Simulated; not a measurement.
# SiS (singlet): PBE0, B3LYP over a scan of the distance Si1–S2, cc-pVDZ

How well do these functionals follow the top wave-function level for SiS (singlet) over a scan of the distance Si1–S2?

The runs use an electronic-structure code, Gaussian basis; cc-pVDZ, all electrons in the functionals.

Plan: PBE0, B3LYP, at 1.532 Å; 1.764 Å; 1.930 Å; 2.098 Å; 2.344 Å; 2.619 Å; 3.150 Å; 3.577 Å; 4.165 Å; 5.178 Å; 6.716 Å.

19 further runs of the same task are left out: 2 for a known fault of the program, 14 that didn't finish, 3 set aside as unsound or not needed.

### 1 The system

The geometry derives from a PBE0/def2-TZVP stationary point (not a proven minimum). One bond is set to the value named and the two fragments are kept rigid.

2 atoms, charge 0, spin multiplicity 1.

Atoms are counted from 1 here; the program's logs count them from 0.

Bond lengths: Si1–S2 1.930 Å.

No dispersion term is added. B3LYP takes the VWN-RPA correlation.

The geometry shown and the zero of energy belong to the point 1.930 Å. The yardstick, RCCSDTQ, and other wave-function levels (R restricted, U unrestricted, valence and pair active spaces) come from earlier runs.

### 2 PBE0, 1.532 Å

in.yaml

```yaml
crystal:
  periodic: [false, false, false]
  atoms:
    - {symbol: Si, position_ang: [0.000000, 0.000000, 0.000000]}
    - {symbol: S, position_ang: [0.000000, 0.000000, 1.532000]}
basis:
  gaussian: {orbitals: cc-pVDZ}
hamiltonian: {xc: {name: PBE0}}
output: {orbitals: {seedname: orbitals}}
```

Started as:

```
dft run in.yaml --threads 1 --pin off --events-out ev --progress --plain --max-ram 2393MiB
```

Standard output:

```text
Functional definition: PBE0
  name "PBE0"
  cite "Adamo & Barone, J. Chem. Phys. 110, 6158 (1999) doi:10.1063/1.478522"
  cite "Perdew, Burke & Ernzerhof, Phys. Rev. Lett. 77, 3865 (1996) doi:10.1103/PhysRevLett.77.3865"
  parent pbe
  parameter a = 0.25
  parameter kappa = 0.804
  parameter beta = 0.06672455060314922
  exchange = (1 - a)*pbe_x(kappa = kappa, mu = beta*pi^2/3) + a*exact_x
  correlation = pbe_c(beta = beta)
377 factors; integrals over basis functions are off by at most 1.2e-3 eV
mean field evaluation 1: about -18699.5274 eV, gradient 1.9e1 eV
mean field evaluation 2: about -18699.7290 eV, gradient 1.8e1 eV
mean field evaluation 4: about -18700.6491 eV, gradient 4.1e-1 eV
mean field evaluation 8: about -18700.6529 eV, gradient 2.8e-3 eV
mean field -18700.65292159 eV, -687.2363191105 hartree, gradient 2.3e-5 eV, S^2 0.000000; 0 other end points of the search recorded, 0 dependent functions left out
reference -18700.65293830 eV, -687.2363197246 hartree; 15, 15 occupied and 21, 21 virtual orbitals, 377 factors
Total energy: -18700.65293830 eV, -687.2363197246 hartree
```

Run time: 0.54 s. Hardware: 1 thread of Arm Neoverse V1, shared host.

### 3 PBE0, 1.764 Å

in.yaml, as its differences from that of step 2:

```diff
@@ -4,3 +4,3 @@
     - {symbol: Si, position_ang: [0.000000, 0.000000, 0.000000]}
-    - {symbol: S, position_ang: [0.000000, 0.000000, 1.532000]}
+    - {symbol: S, position_ang: [0.000000, 0.000000, 1.764000]}
 basis:
```

Same command.

Standard output:

```text
Functional definition: PBE0
  name "PBE0"
  cite "Adamo & Barone, J. Chem. Phys. 110, 6158 (1999) doi:10.1063/1.478522"
  cite "Perdew, Burke & Ernzerhof, Phys. Rev. Lett. 77, 3865 (1996) doi:10.1103/PhysRevLett.77.3865"
  parent pbe
  parameter a = 0.25
  parameter kappa = 0.804
  parameter beta = 0.06672455060314922
  exchange = (1 - a)*pbe_x(kappa = kappa, mu = beta*pi^2/3) + a*exact_x
  correlation = pbe_c(beta = beta)
377 factors; integrals over basis functions are off by at most 9.8e-4 eV
mean field evaluation 1: about -18704.3172 eV, gradient 1.8e1 eV
mean field evaluation 2: about -18702.8878 eV, gradient 2.7e1 eV
mean field evaluation 4: about -18705.3183 eV, gradient 5.5e-1 eV
mean field evaluation 8: about -18705.3204 eV, gradient 1.2e-3 eV
mean field -18705.32040817 eV, -687.4078460789 hartree, gradient 2.4e-6 eV, S^2 0.000000; 0 other end points of the search recorded, 0 dependent functions left out
reference -18705.32042513 eV, -687.4078467020 hartree; 15, 15 occupied and 21, 21 virtual orbitals, 377 factors
Total energy: -18705.32042513 eV, -687.4078467020 hartree
```

Wall time 0.51 s (1 thread of Arm Neoverse V1, shared host).

### 4 PBE0, 1.930 Å

in.yaml, as its differences from that of step 3:

```diff
@@ -4,3 +4,3 @@
     - {symbol: Si, position_ang: [0.000000, 0.000000, 0.000000]}
-    - {symbol: S, position_ang: [0.000000, 0.000000, 1.764000]}
+    - {symbol: S, position_ang: [0.000000, 0.000000, 1.930000]}
 basis:
```

The command is unchanged.

Standard output:

```text
Functional definition: PBE0
  name "PBE0"
  cite "Adamo & Barone, J. Chem. Phys. 110, 6158 (1999) doi:10.1063/1.478522"
  cite "Perdew, Burke & Ernzerhof, Phys. Rev. Lett. 77, 3865 (1996) doi:10.1103/PhysRevLett.77.3865"
  parent pbe
  parameter a = 0.25
  parameter kappa = 0.804
  parameter beta = 0.06672455060314922
  exchange = (1 - a)*pbe_x(kappa = kappa, mu = beta*pi^2/3) + a*exact_x
  correlation = pbe_c(beta = beta)
377 factors; integrals over basis functions are off by at most 8.6e-4 eV
mean field evaluation 1: about -18704.6859 eV, gradient 1.9e1 eV
mean field evaluation 2: about -18697.6096 eV, gradient 4.9e1 eV
mean field evaluation 4: about -18706.0368 eV, gradient 1.4e0 eV
mean field evaluation 8: about -18706.0432 eV, gradient 2.5e-3 eV
mean field -18706.04315103 eV, -687.4344063888 hartree, gradient 1.3e-5 eV, S^2 0.000000; 0 other end points of the search recorded, 0 dependent functions left out
reference -18706.04316824 eV, -687.4344070213 hartree; 15, 15 occupied and 21, 21 virtual orbitals, 377 factors
Total energy: -18706.04316824 eV, -687.4344070213 hartree
```

Wall time 0.54 s (1 thread of Arm Neoverse V1, shared host).

### 5 PBE0, 2.098 Å

in.yaml

```yaml
crystal:
  periodic: [false, false, false]
  atoms:
    - {symbol: Si, position_ang: [0.000000, 0.000000, 0.000000]}
    - {symbol: S, position_ang: [0.000000, 0.000000, 2.098000]}
basis:
  gaussian: {orbitals: cc-pVDZ}
hamiltonian: {xc: {name: PBE0}}
output: {forces: true, orbitals: {seedname: orbitals}}
```

The command is unchanged.

Standard output, shortened:

```text
Functional definition: PBE0
  name "PBE0"
  cite "Adamo & Barone, J. Chem. Phys. 110, 6158 (1999) doi:10.1063/1.478522"
  cite "Perdew, Burke & Ernzerhof, Phys. Rev. Lett. 77, 3865 (1996) doi:10.1103/PhysRevLett.77.3865"
  parent pbe
[...]
377 factors; integrals over basis functions are off by at most 1.0e-3 eV
[...]
mean field -18705.77486414 eV, -687.4245470276 hartree, gradient 7.0e-6 eV, S^2 0.000000; 0 other end points of the search recorded, 0 dependent functions left out
[...]
reference -18705.77488170 eV, -687.4245476730 hartree; 15, 15 occupied and 21, 21 virtual orbitals, 377 factors
Total energy: -18705.77488170 eV, -687.4245476730 hartree
Atom 0 at     0.000000     0.000000     0.000000 Å, force    -0.000000    -0.000000     3.359247 eV/Å
Atom 1 at     0.000000     0.000000     2.098000 Å, force     0.000000     0.000000    -3.359247 eV/Å
Dipole moment:     0.000000    -0.000000    -0.484221 e Å
```

It took 0.66 s on 1 thread of Arm Neoverse V1, shared host.

From 1.930 Å: +0.268 eV.

### 6 PBE0, 2.344 Å

in.yaml

```yaml
crystal:
  periodic: [false, false, false]
  atoms:
    - {symbol: Si, position_ang: [0.000000, 0.000000, 0.000000]}
    - {symbol: S, position_ang: [0.000000, 0.000000, 2.344000]}
basis:
  gaussian: {orbitals: cc-pVDZ}
magnetization: {spin_polarized: true, initial_magnetization: 0}
hamiltonian: {xc: {name: PBE0}}
output: {orbitals: {seedname: orbitals}}
```

Same command.

Standard output:

```text
Functional definition: PBE0
  name "PBE0"
  cite "Adamo & Barone, J. Chem. Phys. 110, 6158 (1999) doi:10.1063/1.478522"
  cite "Perdew, Burke & Ernzerhof, Phys. Rev. Lett. 77, 3865 (1996) doi:10.1103/PhysRevLett.77.3865"
  parent pbe
  parameter a = 0.25
  parameter kappa = 0.804
  parameter beta = 0.06672455060314922
  exchange = (1 - a)*pbe_x(kappa = kappa, mu = beta*pi^2/3) + a*exact_x
  correlation = pbe_c(beta = beta)
377 factors; integrals over basis functions are off by at most 1.3e-3 eV
mean field evaluation 1: about -18700.4117 eV, gradient 2.1e1 eV
mean field evaluation 2: about -18631.2599 eV, gradient 7.9e1 eV
mean field evaluation 4: about -18704.5763 eV, gradient 1.6e0 eV
mean field evaluation 8: about -18704.6297 eV, gradient 2.2e-1 eV
mean field evaluation 16: about -18704.6301 eV, gradient 3.1e-5 eV
mean field -18704.63008576 eV, -687.3824771980 hartree, gradient 1.9e-6 eV, S^2 0.000000; 2 other end points of the search recorded, 0 dependent functions left out
reference -18704.63010381 eV, -687.3824778615 hartree; 15, 15 occupied and 21, 21 virtual orbitals, 377 factors
Total energy: -18704.63010381 eV, -687.3824778615 hartree
```

Run time: 1.8 s. Hardware: 1 thread of Arm Neoverse V1, shared host.

From the report: ⟨S²⟩ of the determinant 0.000 (pure singlet: 0.00).

From 1.930 Å: +1.413 eV.

### 7 PBE0, 2.619 Å

in.yaml

```yaml
crystal:
  periodic: [false, false, false]
  atoms:
    - {symbol: Si, position_ang: [0.000000, 0.000000, 0.000000]}
    - {symbol: S, position_ang: [0.000000, 0.000000, 2.619000]}
basis:
  gaussian: {orbitals: cc-pVDZ}
magnetization: {spin_polarized: true, initial_magnetization: 0}
hamiltonian: {xc: {name: PBE0}}
output: {forces: true, orbitals: {seedname: orbitals}}
```

Launched as before.

Standard output, shortened:

```text
Functional definition: PBE0
  name "PBE0"
  cite "Adamo & Barone, J. Chem. Phys. 110, 6158 (1999) doi:10.1063/1.478522"
  cite "Perdew, Burke & Ernzerhof, Phys. Rev. Lett. 77, 3865 (1996) doi:10.1103/PhysRevLett.77.3865"
  parent pbe
[...]
379 factors; integrals over basis functions are off by at most 9.3e-4 eV
[...]
mean field -18703.16938927 eV, -687.3287975922 hartree, gradient 8.0e-8 eV, S^2 0.483790; 4 other end points of the search recorded, 0 dependent functions left out
[...]
reference -18703.16940889 eV, -687.3287983130 hartree; 15, 15 occupied and 21, 21 virtual orbitals, 379 factors
Total energy: -18703.16940889 eV, -687.3287983130 hartree
Atom 0 at     0.000000     0.000000     0.000000 Å, force    -0.000000    -0.000000     4.794903 eV/Å
Atom 1 at     0.000000     0.000000     2.619000 Å, force     0.000000     0.000000    -4.794903 eV/Å
Dipole moment:    -0.000000     0.000000    -0.673448 e Å
```

Run time: 3.8 s. Hardware: 1 thread of Arm Neoverse V1, shared host.

From the report: ⟨S²⟩ of the determinant 0.484 (pure singlet: 0.00).

From 1.930 Å: +2.874 eV.

### 8 PBE0, 3.150 Å

in.yaml

```yaml
crystal:
  periodic: [false, false, false]
  atoms:
    - {symbol: Si, position_ang: [0.000000, 0.000000, 0.000000]}
    - {symbol: S, position_ang: [0.000000, 0.000000, 3.150000]}
basis:
  gaussian: {orbitals: cc-pVDZ}
magnetization: {spin_polarized: true, initial_magnetization: 0}
hamiltonian: {xc: {name: PBE0}}
output: {orbitals: {seedname: orbitals}}
```

Same command.

Standard output, shortened:

```text
Functional definition: PBE0
  name "PBE0"
  cite "Adamo & Barone, J. Chem. Phys. 110, 6158 (1999) doi:10.1063/1.478522"
  cite "Perdew, Burke & Ernzerhof, Phys. Rev. Lett. 77, 3865 (1996) doi:10.1103/PhysRevLett.77.3865"
  parent pbe
[...]
379 factors; integrals over basis functions are off by at most 5.4e-4 eV
[...]
mean field -18701.36380188 eV, -687.2624434794 hartree, gradient 5.1e-6 eV, S^2 1.161700; 14 other end points of the search recorded, 0 dependent functions left out
reference -18701.36382277 eV, -687.2624442472 hartree; 15, 15 occupied and 21, 21 virtual orbitals, 379 factors
Total energy: -18701.36382277 eV, -687.2624442472 hartree
```

It took 8.5 s on 1 thread of Arm Neoverse V1, shared host.

From the report: ⟨S²⟩ of the determinant 1.162 (pure singlet: 0.00). The determinant is far from a pure spin state, so its energy mixes those of several spin states (harmless only where they are near-degenerate, as at dissociation).

From 1.930 Å: +4.679 eV.

### 9 PBE0, 3.577 Å

in.yaml

```yaml
crystal:
  periodic: [false, false, false]
  atoms:
    - {symbol: Si, position_ang: [0.000000, 0.000000, 0.000000]}
    - {symbol: S, position_ang: [0.000000, 0.000000, 3.577000]}
basis:
  gaussian: {orbitals: cc-pVDZ}
magnetization: {spin_polarized: true, initial_magnetization: 0}
hamiltonian: {xc: {name: PBE0}}
output: {forces: true, orbitals: {seedname: orbitals}}
```

Same command.

Standard output, shortened:

```text
Functional definition: PBE0
  name "PBE0"
  cite "Adamo & Barone, J. Chem. Phys. 110, 6158 (1999) doi:10.1063/1.478522"
  cite "Perdew, Burke & Ernzerhof, Phys. Rev. Lett. 77, 3865 (1996) doi:10.1103/PhysRevLett.77.3865"
  parent pbe
[...]
381 factors; integrals over basis functions are off by at most 3.7e-4 eV
[...]
mean field -18700.65746410 eV, -687.2364860447 hartree, gradient 4.9e-6 eV, S^2 1.565004; 19 other end points of the search recorded, 0 dependent functions left out
[...]
reference -18700.65748669 eV, -687.2364868751 hartree; 15, 15 occupied and 21, 21 virtual orbitals, 381 factors
Total energy: -18700.65748669 eV, -687.2364868751 hartree
Atom 0 at     0.000000     0.000000     0.000000 Å, force     0.000000    -0.000000     1.060001 eV/Å
Atom 1 at     0.000000     0.000000     3.577000 Å, force    -0.000000    -0.000000    -1.060001 eV/Å
Dipole moment:     0.000000     0.000000    -0.670530 e Å
```

Run time: 15 s. Hardware: 1 thread of Arm Neoverse V1, shared host.

From the report: ⟨S²⟩ of the determinant 1.565 (pure singlet: 0.00). The determinant is far from a pure spin state, so its energy mixes those of several spin states (harmless only where they are near-degenerate, as at dissociation).

From 1.930 Å: +5.386 eV.

### 10 PBE0, 4.165 Å

in.yaml

```yaml
crystal:
  periodic: [false, false, false]
  atoms:
    - {symbol: Si, position_ang: [0.000000, 0.000000, 0.000000]}
    - {symbol: S, position_ang: [0.000000, 0.000000, 4.165000]}
basis:
  gaussian: {orbitals: cc-pVDZ}
magnetization: {spin_polarized: true, initial_magnetization: 0}
hamiltonian: {xc: {name: PBE0}}
output: {orbitals: {seedname: orbitals}}
```

The command is unchanged.

Standard output, shortened:

```text
Functional definition: PBE0
  name "PBE0"
  cite "Adamo & Barone, J. Chem. Phys. 110, 6158 (1999) doi:10.1063/1.478522"
  cite "Perdew, Burke & Ernzerhof, Phys. Rev. Lett. 77, 3865 (1996) doi:10.1103/PhysRevLett.77.3865"
  parent pbe
[...]
380 factors; integrals over basis functions are off by at most 1.4e-4 eV
[...]
mean field -18700.27654523 eV, -687.2224875346 hartree, gradient 3.2e-6 eV, S^2 1.838519; 15 other end points of the search recorded, 0 dependent functions left out
reference -18700.27656815 eV, -687.2224883768 hartree; 15, 15 occupied and 21, 21 virtual orbitals, 380 factors
Total energy: -18700.27656815 eV, -687.2224883768 hartree
```

Run time: 12 s. Hardware: 1 thread of Arm Neoverse V1, shared host.

From the report: ⟨S²⟩ of the determinant 1.839 (pure singlet: 0.00). The determinant is far from a pure spin state, so its energy mixes those of several spin states (harmless only where they are near-degenerate, as at dissociation).

From 1.930 Å: +5.767 eV.

### 11 PBE0, 5.178 Å

in.yaml

```yaml
crystal:
  periodic: [false, false, false]
  atoms:
    - {symbol: Si, position_ang: [0.000000, 0.000000, 0.000000]}
    - {symbol: S, position_ang: [0.000000, 0.000000, 5.178000]}
basis:
  gaussian: {orbitals: cc-pVDZ}
magnetization: {spin_polarized: true, initial_magnetization: 0}
hamiltonian: {xc: {name: PBE0}}
output: {forces: true, orbitals: {seedname: orbitals}}
```

Same command.

Standard output, shortened:

```text
Functional definition: PBE0
  name "PBE0"
  cite "Adamo & Barone, J. Chem. Phys. 110, 6158 (1999) doi:10.1063/1.478522"
  cite "Perdew, Burke & Ernzerhof, Phys. Rev. Lett. 77, 3865 (1996) doi:10.1103/PhysRevLett.77.3865"
  parent pbe
[...]
378 factors; integrals over basis functions are off by at most 1.2e-4 eV
[...]
mean field -18700.10210955 eV, -687.2160771416 hartree, gradient 1.0e-6 eV, S^2 1.979968; 10 other end points of the search recorded, 0 dependent functions left out
[...]
reference -18700.10213451 eV, -687.2160780588 hartree; 15, 15 occupied and 21, 21 virtual orbitals, 378 factors
Total energy: -18700.10213451 eV, -687.2160780588 hartree
Atom 0 at     0.000000     0.000000     0.000000 Å, force     0.000000    -0.000000     0.058339 eV/Å
Atom 1 at     0.000000     0.000000     5.178000 Å, force     0.000000     0.000000    -0.058339 eV/Å
Dipole moment:     0.000000    -0.000000    -0.116783 e Å
```

Run time: 13 s. Hardware: 1 thread of Arm Neoverse V1, shared host.

From the report: ⟨S²⟩ of the determinant 1.980 (pure singlet: 0.00). The determinant is far from a pure spin state, so its energy mixes those of several spin states (harmless only where they are near-degenerate, as at dissociation).

From 1.930 Å: +5.941 eV.

### 12 PBE0, 6.716 Å

in.yaml, as its differences from that of step 11:

```diff
@@ -4,3 +4,3 @@
     - {symbol: Si, position_ang: [0.000000, 0.000000, 0.000000]}
-    - {symbol: S, position_ang: [0.000000, 0.000000, 5.178000]}
+    - {symbol: S, position_ang: [0.000000, 0.000000, 6.716000]}
 basis:
```

The command is unchanged.

Standard output, shortened:

```text
Functional definition: PBE0
  name "PBE0"
  cite "Adamo & Barone, J. Chem. Phys. 110, 6158 (1999) doi:10.1063/1.478522"
  cite "Perdew, Burke & Ernzerhof, Phys. Rev. Lett. 77, 3865 (1996) doi:10.1103/PhysRevLett.77.3865"
  parent pbe
[...]
377 factors; integrals over basis functions are off by at most 1.2e-4 eV
[...]
mean field -18700.07750955 eV, -687.2151731082 hartree, gradient 8.4e-11 eV, S^2 2.007295; 9 other end points of the search recorded, 0 dependent functions left out
[...]
reference -18700.07753729 eV, -687.2151741276 hartree; 15, 15 occupied and 21, 21 virtual orbitals, 377 factors
Total energy: -18700.07753729 eV, -687.2151741276 hartree
Atom 0 at     0.000000     0.000000     0.000000 Å, force    -0.000000    -0.000000     0.003004 eV/Å
Atom 1 at     0.000000     0.000000     6.716000 Å, force     0.000000     0.000000    -0.003004 eV/Å
Dipole moment:    -0.000000     0.000000     0.004287 e Å
```

It took 26 s on 1 thread of Arm Neoverse V1, shared host.

From the report: ⟨S²⟩ of the determinant 2.007 (pure singlet: 0.00). The determinant is far from a pure spin state, so its energy mixes those of several spin states (harmless only where they are near-degenerate, as at dissociation).

From 1.930 Å: +5.966 eV.

Orbitals, density, ELF and potential are computed afterwards from the orbital file.

Frontier orbitals at PBE0/cc-pVDZ (alpha spin), with the share of their density that lies nearest to each atom:

```tsv
orbital	energy (eV)	lies on
HOMO	-5.53	Si1 100 %
LUMO	-4.25	S2 100 %
```

ELF in a plane through or near 2 of the atoms.

Values, 10 rows by 14 columns:
```
0.00 0.00 0.11 0.26 0.11 0.00 0.00 0.00 0.00 0.00 0.00 0.00 0.00 0.00
0.00 0.06 0.53 0.75 0.51 0.05 0.00 0.00 0.00 0.05 0.09 0.09 0.05 0.00
0.00 0.12 0.74 0.91 0.72 0.11 0.00 0.00 0.01 0.29 0.36 0.36 0.29 0.01
0.00 0.13 0.81 0.83 0.79 0.11 0.00 0.00 0.17 0.74 0.78 0.78 0.74 0.18
0.00 0.08 0.41 0.55 0.44 0.07 0.00 0.00 0.40 0.92 0.47 0.34 0.92 0.45
0.00 0.07 0.21 0.75 0.26 0.06 0.00 0.00 0.45 0.93 0.40 0.15 0.93 0.50
0.00 0.11 0.69 0.25 0.68 0.09 0.00 0.00 0.30 0.86 0.77 0.77 0.86 0.33
0.00 0.14 0.81 0.94 0.79 0.12 0.00 0.00 0.06 0.53 0.61 0.61 0.53 0.06
0.00 0.10 0.69 0.87 0.67 0.09 0.00 0.00 0.00 0.18 0.24 0.24 0.18 0.00
0.00 0.02 0.32 0.54 0.30 0.02 0.00 0.00 0.00 0.00 0.02 0.02 0.01 0.00
```
The map spans 11.9 Å across and 5.2 Å up, centred on the molecule. Atoms in the plane (x, y in Å): Si1 (-3.4, 0.0), S2 (3.4, 0.0).

log10 of the density (e/Å³) in the same plane.

Ten even steps from '0' (-4.0) to '9' (1.9):
```
0012222221100000000111110000
0112333332110000001222221000
0123334333210000012233322100
0123444443210000123334333210
1223444443210000123444443210
1234455544321000234455544321
1234555554321001234556554321
1234566654321001345666665431
1234578654321001345678765432
1234579754321002345679765432
1234589754321002345679765432
1234568654321001345677765432
1234566654321001345666665431
1234555554321001234556654321
1234455544321000234455544321
1223444443210000123444443210
0123444443210000123344433210
0123334333210000012233322100
0112333322110000001222221000
0012222221100000000111110000
```
The map spans 11.9 Å across and 5.2 Å up, centred on the molecule. Atoms in the plane (x, y in Å): Si1 (-3.4, 0.0), S2 (3.4, 0.0).

On the surface of density 0.002 e/bohr³ the electrostatic potential runs from -0.53 V near S2 to 2.11 V near Si1.

The spin density lies nearest to S2 50 % (beta excess); Si1 50 %.

### 13 B3LYP, 1.532 Å

in.yaml

```yaml
crystal:
  periodic: [false, false, false]
  atoms:
    - {symbol: Si, position_ang: [0.000000, 0.000000, 0.000000]}
    - {symbol: S, position_ang: [0.000000, 0.000000, 1.532000]}
basis:
  gaussian: {orbitals: cc-pVDZ}
hamiltonian: {xc: {name: B3LYP}}
```

Same command.

Standard output, shortened:

```text
Functional definition: B3LYP
  name "B3LYP"
  cite "Stephens, Devlin, Chabalowski & Frisch, J. Phys. Chem. 98, 11623 (1994) doi:10.1021/j100096a001"
  cite "Becke, Phys. Rev. A 38, 3098 (1988) doi:10.1103/PhysRevA.38.3098"
  cite "Lee, Yang & Parr, Phys. Rev. B 37, 785 (1988) doi:10.1103/PhysRevB.37.785"
  cite "Vosko, Wilk & Nusair, Can. J. Phys. 58, 1200 (1980) doi:10.1139/p80-159"
[...]
377 factors; integrals over basis functions are off by at most 1.2e-3 eV
[...]
mean field -18708.67371779 eV, -687.5310779342 hartree, gradient 2.2e-5 eV, S^2 0.000000; 0 other end points of the search recorded, 0 dependent functions left out
reference -18708.67388196 eV, -687.5310839674 hartree; 15, 15 occupied and 21, 21 virtual orbitals, 377 factors
Total energy: -18708.67388196 eV, -687.5310839674 hartree
```

Wall time 0.54 s (1 thread of Arm Neoverse V1, shared host).

### 14 B3LYP, 1.764 Å

in.yaml

```yaml
crystal:
  periodic: [false, false, false]
  atoms:
    - {symbol: Si, position_ang: [0.000000, 0.000000, 0.000000]}
    - {symbol: S, position_ang: [0.000000, 0.000000, 1.764000]}
basis:
  gaussian: {orbitals: cc-pVDZ}
hamiltonian: {xc: {name: B3LYP}}
```

Same command.

Standard output, shortened:

```text
Functional definition: B3LYP
  name "B3LYP"
  cite "Stephens, Devlin, Chabalowski & Frisch, J. Phys. Chem. 98, 11623 (1994) doi:10.1021/j100096a001"
  cite "Becke, Phys. Rev. A 38, 3098 (1988) doi:10.1103/PhysRevA.38.3098"
  cite "Lee, Yang & Parr, Phys. Rev. B 37, 785 (1988) doi:10.1103/PhysRevB.37.785"
  cite "Vosko, Wilk & Nusair, Can. J. Phys. 58, 1200 (1980) doi:10.1139/p80-159"
[...]
377 factors; integrals over basis functions are off by at most 9.8e-4 eV
[...]
mean field -18713.36840327 eV, -687.7036044436 hartree, gradient 7.7e-6 eV, S^2 0.000000; 0 other end points of the search recorded, 0 dependent functions left out
reference -18713.36857159 eV, -687.7036106290 hartree; 15, 15 occupied and 21, 21 virtual orbitals, 377 factors
Total energy: -18713.36857159 eV, -687.7036106290 hartree
```

Run time: 0.54 s. Hardware: 1 thread of Arm Neoverse V1, shared host.

(Part 1 of 2 ends here.)
